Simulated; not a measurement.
# SiHCl (triplet): PBE, r2SCAN, PBE0, B3LYP, wB97M-V, B2PLYP over vertical spin and charge gaps, cc-pVDZ, part 2 of 3

Gaussian basis; cc-pVDZ, all electrons in the functionals, frozen cores in the correlation of double hybrids and RPA. The steps go on from the part before.

### 15 PBE0, charge 1, doublet

File in.yaml:

```yaml
crystal:
  periodic: [false, false, false]
  atoms:
    - {symbol: Si, position_ang: [0.000000, -0.097122, 1.110575]}
    - {symbol: Cl, position_ang: [0.000000, 0.042769, -0.932187]}
    - {symbol: H, position_ang: [0.000000, 1.201899, 1.843159]}
basis:
  gaussian: {orbitals: cc-pVDZ}
total_charge: 1
magnetization: {spin_polarized: true, initial_magnetization: 1}
hamiltonian: {xc: {name: PBE0}}
output: {forces: true, orbitals: {seedname: orbitals}}
```

The run is started by

```sh
$ dft run in.yaml --threads 1 --pin off --events-out ev --progress --plain --max-ram 4096MiB --backend cpu
```

What it wrote:

```text
Functional definition: PBE0
  name "PBE0"
  cite "Adamo & Barone, J. Chem. Phys. 110, 6158 (1999) doi:10.1063/1.478522"
  cite "Perdew, Burke & Ernzerhof, Phys. Rev. Lett. 77, 3865 (1996) doi:10.1103/PhysRevLett.77.3865"
  parent pbe
  parameter a = 0.25
  parameter kappa = 0.804
  parameter beta = 0.06672455060314922
  exchange = (1 - a)*pbe_x(kappa = kappa, mu = beta*pi^2/3) + a*exact_x
  correlation = pbe_c(beta = beta)
422 factors; integrals over basis functions are off by at most 1.1e-3 eV
mean field evaluation 1: about -20395.9763 eV, gradient 2.3e1 eV
mean field evaluation 2: about -20375.1410 eV, gradient 6.0e1 eV
mean field evaluation 4: about -20399.5171 eV, gradient 1.8e0 eV
mean field evaluation 8: about -20399.6047 eV, gradient 7.3e-2 eV
mean field evaluation 16: about -20399.6048 eV, gradient 2.2e-4 eV
mean field -20399.60479146 eV, -749.6716487375 hartree, gradient 5.8e-5 eV, S^2 0.755093; 0 other end points of the search recorded, 0 dependent functions left out
the calculation of the forces begins
reference -20399.60481072 eV, -749.6716494451 hartree; 16, 15 occupied and 25, 26 virtual orbitals, 422 factors
Total energy: -20399.60481072 eV, -749.6716494451 hartree
Atom 0 at     0.000000    -0.097122     1.110575 Å, force     0.000000    -0.351363    -1.611814 eV/Å
Atom 1 at     0.000000     0.042769    -0.932187 Å, force     0.000000    -0.084300     1.382433 eV/Å
Atom 2 at     0.000000     1.201899     1.843159 Å, force     0.000000     0.435663     0.229380 eV/Å
Dipole moment:    -0.000000     0.013243     0.903886 e Å
```

Wall time 1.2 s (1 thread of AMD EPYC 7R13, shared host).

From the report: ⟨S²⟩ of the determinant 0.755 (pure doublet: 0.75).

From charge 0, triplet: +181.3 kcal/mol.

### 16 PBE0, charge 1, quartet

in.yaml, as its differences from that of step 15:

```diff
@@ -9,3 +9,3 @@
 total_charge: 1
-magnetization: {spin_polarized: true, initial_magnetization: 1}
+magnetization: {spin_polarized: true, initial_magnetization: 3}
 hamiltonian: {xc: {name: PBE0}}
```

The command is unchanged.

What it wrote:

```text
Functional definition: PBE0
  name "PBE0"
  cite "Adamo & Barone, J. Chem. Phys. 110, 6158 (1999) doi:10.1063/1.478522"
  cite "Perdew, Burke & Ernzerhof, Phys. Rev. Lett. 77, 3865 (1996) doi:10.1103/PhysRevLett.77.3865"
  parent pbe
  parameter a = 0.25
  parameter kappa = 0.804
  parameter beta = 0.06672455060314922
  exchange = (1 - a)*pbe_x(kappa = kappa, mu = beta*pi^2/3) + a*exact_x
  correlation = pbe_c(beta = beta)
422 factors; integrals over basis functions are off by at most 1.1e-3 eV
mean field evaluation 1: about -20393.9982 eV, gradient 1.2e1 eV
mean field evaluation 2: about -20394.1163 eV, gradient 1.1e1 eV
mean field evaluation 4: about -20394.9724 eV, gradient 1.1e0 eV
mean field evaluation 8: about -20395.0636 eV, gradient 2.0e-1 eV
mean field evaluation 16: about -20395.0658 eV, gradient 6.6e-4 eV
mean field evaluation 32: about -20394.9912 eV, gradient 2.8e0 eV
mean field -20395.06577592 eV, -749.5048429930 hartree, gradient 8.2e-6 eV, S^2 3.754035; 3 other end points of the search recorded, 0 dependent functions left out
the calculation of the forces begins
reference -20395.06579730 eV, -749.5048437788 hartree; 17, 14 occupied and 24, 27 virtual orbitals, 422 factors
Total energy: -20395.06579730 eV, -749.5048437788 hartree
Atom 0 at     0.000000    -0.097122     1.110575 Å, force     0.000000    -1.323199     3.631647 eV/Å
Atom 1 at     0.000000     0.042769    -0.932187 Å, force    -0.000000     0.628661    -3.400990 eV/Å
Atom 2 at     0.000000     1.201899     1.843159 Å, force     0.000000     0.694538    -0.230657 eV/Å
Dipole moment:    -0.000000     0.028076     0.125550 e Å
```

Wall time 1.8 s (1 thread of AMD EPYC 7R13, shared host).

From the report: ⟨S²⟩ of the determinant 3.754 (pure quartet: 3.75).

From charge 0, triplet: +285.9 kcal/mol.

### 17 B3LYP, charge 0, triplet

File in.yaml:

```yaml
crystal:
  periodic: [false, false, false]
  atoms:
    - {symbol: Si, position_ang: [0.000000, -0.097122, 1.110575]}
    - {symbol: Cl, position_ang: [0.000000, 0.042769, -0.932187]}
    - {symbol: H, position_ang: [0.000000, 1.201899, 1.843159]}
basis:
  gaussian: {orbitals: cc-pVDZ}
magnetization: {spin_polarized: true, initial_magnetization: 2}
hamiltonian: {xc: {name: B3LYP}}
```

The command is unchanged.

What it wrote, shortened:

```text
Functional definition: B3LYP
  name "B3LYP"
  cite "Stephens, Devlin, Chabalowski & Frisch, J. Phys. Chem. 98, 11623 (1994) doi:10.1021/j100096a001"
  cite "Becke, Phys. Rev. A 38, 3098 (1988) doi:10.1103/PhysRevA.38.3098"
  cite "Lee, Yang & Parr, Phys. Rev. B 37, 785 (1988) doi:10.1103/PhysRevB.37.785"
  cite "Vosko, Wilk & Nusair, Can. J. Phys. 58, 1200 (1980) doi:10.1139/p80-159"
[...]
422 factors; integrals over basis functions are off by at most 1.1e-3 eV
[...]
mean field -20415.70823499 eV, -750.2634393718 hartree, gradient 6.0e-5 eV, S^2 2.002277; 0 other end points of the search recorded, 0 dependent functions left out
reference -20415.70842474 eV, -750.2634463451 hartree; 17, 15 occupied and 24, 26 virtual orbitals, 422 factors
Total energy: -20415.70842474 eV, -750.2634463451 hartree
```

Run time: 0.88 s. Hardware: 1 thread of AMD EPYC 7R13, shared host.

From the report: ⟨S²⟩ of the determinant 2.002 (pure triplet: 2.00).

### 18 B3LYP, charge 0, singlet

in.yaml, as its differences from that of step 17:

```diff
@@ -8,3 +8,3 @@
   gaussian: {orbitals: cc-pVDZ}
-magnetization: {spin_polarized: true, initial_magnetization: 2}
+magnetization: {spin_polarized: true, initial_magnetization: 0}
 hamiltonian: {xc: {name: B3LYP}}
```

Same command.

What it wrote, shortened:

```text
Functional definition: B3LYP
  name "B3LYP"
  cite "Stephens, Devlin, Chabalowski & Frisch, J. Phys. Chem. 98, 11623 (1994) doi:10.1021/j100096a001"
  cite "Becke, Phys. Rev. A 38, 3098 (1988) doi:10.1103/PhysRevA.38.3098"
  cite "Lee, Yang & Parr, Phys. Rev. B 37, 785 (1988) doi:10.1103/PhysRevB.37.785"
  cite "Vosko, Wilk & Nusair, Can. J. Phys. 58, 1200 (1980) doi:10.1139/p80-159"
[...]
422 factors; integrals over basis functions are off by at most 1.1e-3 eV
[...]
mean field -20416.82561663 eV, -750.3045023895 hartree, gradient 7.1e-6 eV, S^2 0.000000; 1 other end points of the search recorded, 0 dependent functions left out
reference -20416.82580620 eV, -750.3045093564 hartree; 16, 16 occupied and 25, 25 virtual orbitals, 422 factors
Total energy: -20416.82580620 eV, -750.3045093564 hartree
```

It took 1.3 s on 1 thread of AMD EPYC 7R13, shared host.

From the report: ⟨S²⟩ of the determinant 0.000 (pure singlet: 0.00).

From charge 0, triplet: -25.8 kcal/mol.

### 19 B3LYP, charge 0, quintet

in.yaml, as its differences from that of step 18:

```diff
@@ -8,3 +8,3 @@
   gaussian: {orbitals: cc-pVDZ}
-magnetization: {spin_polarized: true, initial_magnetization: 0}
+magnetization: {spin_polarized: true, initial_magnetization: 4}
 hamiltonian: {xc: {name: B3LYP}}
```

The command is unchanged.

What it wrote, shortened:

```text
Functional definition: B3LYP
  name "B3LYP"
  cite "Stephens, Devlin, Chabalowski & Frisch, J. Phys. Chem. 98, 11623 (1994) doi:10.1021/j100096a001"
  cite "Becke, Phys. Rev. A 38, 3098 (1988) doi:10.1103/PhysRevA.38.3098"
  cite "Lee, Yang & Parr, Phys. Rev. B 37, 785 (1988) doi:10.1103/PhysRevB.37.785"
  cite "Vosko, Wilk & Nusair, Can. J. Phys. 58, 1200 (1980) doi:10.1139/p80-159"
[...]
422 factors; integrals over basis functions are off by at most 1.1e-3 eV
[...]
mean field -20407.94585518 eV, -749.9781771752 hartree, gradient 7.8e-6 eV, S^2 6.002921; 3 other end points of the search recorded, 0 dependent functions left out
reference -20407.94603181 eV, -749.9781836663 hartree; 18, 14 occupied and 23, 27 virtual orbitals, 422 factors
Total energy: -20407.94603181 eV, -749.9781836663 hartree
```

Run time: 1.7 s. Hardware: 1 thread of AMD EPYC 7R13, shared host.

From the report: ⟨S²⟩ of the determinant 6.003 (pure quintet: 6.00).

From charge 0, triplet: +179.0 kcal/mol.

### 20 B3LYP, charge 1, doublet

in.yaml, as its differences from that of step 19:

```diff
@@ -8,3 +8,4 @@
   gaussian: {orbitals: cc-pVDZ}
-magnetization: {spin_polarized: true, initial_magnetization: 4}
+total_charge: 1
+magnetization: {spin_polarized: true, initial_magnetization: 1}
 hamiltonian: {xc: {name: B3LYP}}
```

Same command.

What it wrote, shortened:

```text
Functional definition: B3LYP
  name "B3LYP"
  cite "Stephens, Devlin, Chabalowski & Frisch, J. Phys. Chem. 98, 11623 (1994) doi:10.1021/j100096a001"
  cite "Becke, Phys. Rev. A 38, 3098 (1988) doi:10.1103/PhysRevA.38.3098"
  cite "Lee, Yang & Parr, Phys. Rev. B 37, 785 (1988) doi:10.1103/PhysRevB.37.785"
  cite "Vosko, Wilk & Nusair, Can. J. Phys. 58, 1200 (1980) doi:10.1139/p80-159"
[...]
422 factors; integrals over basis functions are off by at most 1.1e-3 eV
[...]
mean field -20408.00784085 eV, -749.9804551067 hartree, gradient 1.0e-5 eV, S^2 0.754369; 0 other end points of the search recorded, 0 dependent functions left out
reference -20408.00802093 eV, -749.9804617244 hartree; 16, 15 occupied and 25, 26 virtual orbitals, 422 factors
Total energy: -20408.00802093 eV, -749.9804617244 hartree
```

It took 0.97 s on 1 thread of AMD EPYC 7R13, shared host.

From the report: ⟨S²⟩ of the determinant 0.754 (pure doublet: 0.75).

From charge 0, triplet: +177.6 kcal/mol.

### 21 B3LYP, charge 1, quartet

in.yaml, as its differences from that of step 20:

```diff
@@ -9,3 +9,3 @@
 total_charge: 1
-magnetization: {spin_polarized: true, initial_magnetization: 1}
+magnetization: {spin_polarized: true, initial_magnetization: 3}
 hamiltonian: {xc: {name: B3LYP}}
```

Same command.

What it wrote, shortened:

```text
Functional definition: B3LYP
  name "B3LYP"
  cite "Stephens, Devlin, Chabalowski & Frisch, J. Phys. Chem. 98, 11623 (1994) doi:10.1021/j100096a001"
  cite "Becke, Phys. Rev. A 38, 3098 (1988) doi:10.1103/PhysRevA.38.3098"
  cite "Lee, Yang & Parr, Phys. Rev. B 37, 785 (1988) doi:10.1103/PhysRevB.37.785"
  cite "Vosko, Wilk & Nusair, Can. J. Phys. 58, 1200 (1980) doi:10.1139/p80-159"
[...]
422 factors; integrals over basis functions are off by at most 1.1e-3 eV
[...]
mean field -20403.32112590 eV, -749.8082215090 hartree, gradient 6.7e-6 eV, S^2 3.753929; 3 other end points of the search recorded, 0 dependent functions left out
reference -20403.32131299 eV, -749.8082283844 hartree; 17, 14 occupied and 24, 27 virtual orbitals, 422 factors
Total energy: -20403.32131299 eV, -749.8082283844 hartree
```

Wall time 1.7 s (1 thread of AMD EPYC 7R13, shared host).

From the report: ⟨S²⟩ of the determinant 3.754 (pure quartet: 3.75).

From charge 0, triplet: +285.7 kcal/mol.

### 22 wB97M-V, charge 0, triplet

in.yaml, as its differences from that of step 21:

```diff
@@ -8,4 +8,4 @@
   gaussian: {orbitals: cc-pVDZ}
-total_charge: 1
-magnetization: {spin_polarized: true, initial_magnetization: 3}
-hamiltonian: {xc: {name: B3LYP}}
+magnetization: {spin_polarized: true, initial_magnetization: 2}
+hamiltonian: {xc: {name: wB97M-V}}
+output: {orbitals: {seedname: orbitals}}
```

The command is unchanged.

What it wrote, shortened:

```text
Functional definition: wB97M-V
  name "wB97M-V"
  cite "Mardirossian & Head-Gordon, J. Chem. Phys. 144, 214110 (2016) doi:10.1063/1.4952647"
  cite "Becke, J. Chem. Phys. 107, 8554 (1997) doi:10.1063/1.475007"
  cite "Vydrov & Van Voorhis, J. Chem. Phys. 133, 244103 (2010) doi:10.1063/1.3521275"
  # Of w^i u^j: cxij and so on, Table III.
[...]
  gx(w, u) = 1 - cx + cx01*u + cx10*w
[...]
422 factors; integrals over basis functions are off by at most 1.1e-3 eV
124 factors; integrals over basis functions are off by at most 1.8e-5 eV
[...]
mean field -20413.43460326 eV, -750.1798849467 hartree, gradient 4.1e-5 eV, S^2 2.001795; 0 other end points of the search recorded, 0 dependent functions left out
reference -20413.43463054 eV, -750.1798859494 hartree; 17, 15 occupied and 24, 26 virtual orbitals, 422 factors
Total energy: -20413.43463054 eV, -750.1798859494 hartree
```

It took 3.4 s on 1 thread of AMD EPYC 7R13, shared host.

From the report: ⟨S²⟩ of the determinant 2.002 (pure triplet: 2.00).

### 23 wB97M-V, charge 0, singlet

in.yaml, as its differences from that of step 22:

```diff
@@ -8,3 +8,3 @@
   gaussian: {orbitals: cc-pVDZ}
-magnetization: {spin_polarized: true, initial_magnetization: 2}
+magnetization: {spin_polarized: true, initial_magnetization: 0}
 hamiltonian: {xc: {name: wB97M-V}}
```

Same command.

What it wrote, shortened:

```text
Functional definition: wB97M-V
  name "wB97M-V"
  cite "Mardirossian & Head-Gordon, J. Chem. Phys. 144, 214110 (2016) doi:10.1063/1.4952647"
  cite "Becke, J. Chem. Phys. 107, 8554 (1997) doi:10.1063/1.475007"
  cite "Vydrov & Van Voorhis, J. Chem. Phys. 133, 244103 (2010) doi:10.1063/1.3521275"
  # Of w^i u^j: cxij and so on, Table III.
[...]
  gx(w, u) = 1 - cx + cx01*u + cx10*w
[...]
422 factors; integrals over basis functions are off by at most 1.1e-3 eV
124 factors; integrals over basis functions are off by at most 1.8e-5 eV
[...]
mean field -20414.75548083 eV, -750.2284263021 hartree, gradient 5.1e-5 eV, S^2 0.000000; 1 other end points of the search recorded, 0 dependent functions left out
reference -20414.75550960 eV, -750.2284273595 hartree; 16, 16 occupied and 25, 25 virtual orbitals, 422 factors
Total energy: -20414.75550960 eV, -750.2284273595 hartree
```

Run time: 3.6 s. Hardware: 1 thread of AMD EPYC 7R13, shared host.

From the report: ⟨S²⟩ of the determinant 0.000 (pure singlet: 0.00).

From charge 0, triplet: -30.5 kcal/mol.

### 24 wB97M-V, charge 0, quintet

in.yaml, as its differences from that of step 23:

```diff
@@ -8,4 +8,4 @@
   gaussian: {orbitals: cc-pVDZ}
-magnetization: {spin_polarized: true, initial_magnetization: 0}
+magnetization: {spin_polarized: true, initial_magnetization: 4}
 hamiltonian: {xc: {name: wB97M-V}}
-output: {orbitals: {seedname: orbitals}}
+output: {forces: true, orbitals: {seedname: orbitals}}
```

Same command.

What it wrote:

```text
Functional definition: wB97M-V
  name "wB97M-V"
  cite "Mardirossian & Head-Gordon, J. Chem. Phys. 144, 214110 (2016) doi:10.1063/1.4952647"
  cite "Becke, J. Chem. Phys. 107, 8554 (1997) doi:10.1063/1.475007"
  cite "Vydrov & Van Voorhis, J. Chem. Phys. 133, 244103 (2010) doi:10.1063/1.3521275"
  # Of w^i u^j: cxij and so on, Table III.
  parameter omega = 0.3/bohr
  parameter cx = 0.15
  parameter cx01 = 1.007
  parameter cx10 = 0.259
  parameter css00 = 0.443
  parameter css04 = -1.437
  parameter css10 = -4.535
  parameter css20 = -3.390
  parameter css43 = 4.278
  parameter cos00 = 1.000
  parameter cos10 = 1.358
  parameter cos20 = 2.924
  parameter cos21 = -8.812
  parameter cos60 = -1.390
  parameter cos61 = 9.142
  parameter b = 6.0
  parameter c = 0.01
  gx(w, u) = 1 - cx + cx01*u + cx10*w
  gss(w, u) = css00 + css04*u^4 + css10*w + css20*w^2 + css43*w^4*u^3
  gos(w, u) = cos00 + cos10*w + (cos20 + cos21*u)*w^2 + (cos60 + cos61*u)*w^6
  exchange = spin_sum(e_x_unif_sr(omega)*gx(b97_w, b97_u_x)) + cx*exact_x_sr(omega) + exact_x_lr(omega)
  correlation = spin_sum(e_c_pw_mod_same_spin*gss(b97_w, b97_u_same))
      + integral(e_c_pw_mod_opposite_spin*gos(b97_w_opposite, b97_u_opposite)) + vv10(b, c)
422 factors; integrals over basis functions are off by at most 1.1e-3 eV
124 factors; integrals over basis functions are off by at most 1.8e-5 eV
mean field evaluation 1: about -20404.2956 eV, gradient 1.0e1 eV
mean field evaluation 2: about -20405.0541 eV, gradient 6.9e0 eV
mean field evaluation 4: about -20405.3828 eV, gradient 3.0e-1 eV
mean field evaluation 8: about -20405.4414 eV, gradient 5.6e-2 eV
mean field evaluation 16: about -20405.4420 eV, gradient 7.4e-3 eV
mean field evaluation 32: about -20405.4420 eV, gradient 4.7e-6 eV
mean field -20405.44203551 eV, -749.8861634997 hartree, gradient 1.6e-7 eV, S^2 6.002610; 3 other end points of the search recorded, 0 dependent functions left out
the calculation of the forces begins
reference -20405.44206267 eV, -749.8861644975 hartree; 18, 14 occupied and 23, 27 virtual orbitals, 422 factors
Total energy: -20405.44206267 eV, -749.8861644975 hartree
Atom 0 at     0.000000    -0.097122     1.110575 Å, force     0.000000    -0.511667     7.445231 eV/Å
Atom 1 at     0.000000     0.042769    -0.932187 Å, force     0.000000     0.136128    -8.341208 eV/Å
Atom 2 at     0.000000     1.201899     1.843159 Å, force    -0.000000     0.375539     0.895978 eV/Å
Dipole moment:    -0.000000    -0.049326    -0.571720 e Å
```

Run time: 11 s. Hardware: 1 thread of AMD EPYC 7R13, shared host.

From the report: ⟨S²⟩ of the determinant 6.003 (pure quintet: 6.00).

From charge 0, triplet: +184.3 kcal/mol.

### 25 wB97M-V, charge 1, doublet

in.yaml, as its differences from that of step 24:

```diff
@@ -8,3 +8,4 @@
   gaussian: {orbitals: cc-pVDZ}
-magnetization: {spin_polarized: true, initial_magnetization: 4}
+total_charge: 1
+magnetization: {spin_polarized: true, initial_magnetization: 1}
 hamiltonian: {xc: {name: wB97M-V}}
```

Same command.

What it wrote:

```text
Functional definition: wB97M-V
  name "wB97M-V"
  cite "Mardirossian & Head-Gordon, J. Chem. Phys. 144, 214110 (2016) doi:10.1063/1.4952647"
  cite "Becke, J. Chem. Phys. 107, 8554 (1997) doi:10.1063/1.475007"
  cite "Vydrov & Van Voorhis, J. Chem. Phys. 133, 244103 (2010) doi:10.1063/1.3521275"
  # Of w^i u^j: cxij and so on, Table III.
  parameter omega = 0.3/bohr
  parameter cx = 0.15
  parameter cx01 = 1.007
  parameter cx10 = 0.259
  parameter css00 = 0.443
  parameter css04 = -1.437
  parameter css10 = -4.535
  parameter css20 = -3.390
  parameter css43 = 4.278
  parameter cos00 = 1.000
  parameter cos10 = 1.358
  parameter cos20 = 2.924
  parameter cos21 = -8.812
  parameter cos60 = -1.390
  parameter cos61 = 9.142
  parameter b = 6.0
  parameter c = 0.01
  gx(w, u) = 1 - cx + cx01*u + cx10*w
  gss(w, u) = css00 + css04*u^4 + css10*w + css20*w^2 + css43*w^4*u^3
  gos(w, u) = cos00 + cos10*w + (cos20 + cos21*u)*w^2 + (cos60 + cos61*u)*w^6
  exchange = spin_sum(e_x_unif_sr(omega)*gx(b97_w, b97_u_x)) + cx*exact_x_sr(omega) + exact_x_lr(omega)
  correlation = spin_sum(e_c_pw_mod_same_spin*gss(b97_w, b97_u_same))
      + integral(e_c_pw_mod_opposite_spin*gos(b97_w_opposite, b97_u_opposite)) + vv10(b, c)
422 factors; integrals over basis functions are off by at most 1.1e-3 eV
124 factors; integrals over basis functions are off by at most 1.8e-5 eV
mean field evaluation 1: about -20402.7111 eV, gradient 2.1e1 eV
mean field evaluation 2: about -20402.6393 eV, gradient 2.4e1 eV
mean field evaluation 4: about -20405.8453 eV, gradient 4.7e-1 eV
mean field evaluation 8: about -20405.8909 eV, gradient 6.7e-2 eV
mean field evaluation 16: about -20405.8911 eV, gradient 2.5e-4 eV
mean field -20405.89111135 eV, -749.9026667323 hartree, gradient 8.9e-6 eV, S^2 0.753557; 0 other end points of the search recorded, 0 dependent functions left out
the calculation of the forces begins
reference -20405.89114073 eV, -749.9026678121 hartree; 16, 15 occupied and 25, 26 virtual orbitals, 422 factors
Total energy: -20405.89114073 eV, -749.9026678121 hartree
Atom 0 at     0.000000    -0.097122     1.110575 Å, force    -0.000000    -0.316292    -1.602669 eV/Å
Atom 1 at     0.000000     0.042769    -0.932187 Å, force     0.000000    -0.075011     1.416589 eV/Å
Atom 2 at     0.000000     1.201899     1.843159 Å, force    -0.000000     0.391303     0.186080 eV/Å
Dipole moment:    -0.000000    -0.003683     0.924679 e Å
```

Run time: 4.4 s. Hardware: 1 thread of AMD EPYC 7R13, shared host.

From the report: ⟨S²⟩ of the determinant 0.754 (pure doublet: 0.75).

From charge 0, triplet: +174.0 kcal/mol.

(Continued in part 3 of 3.)
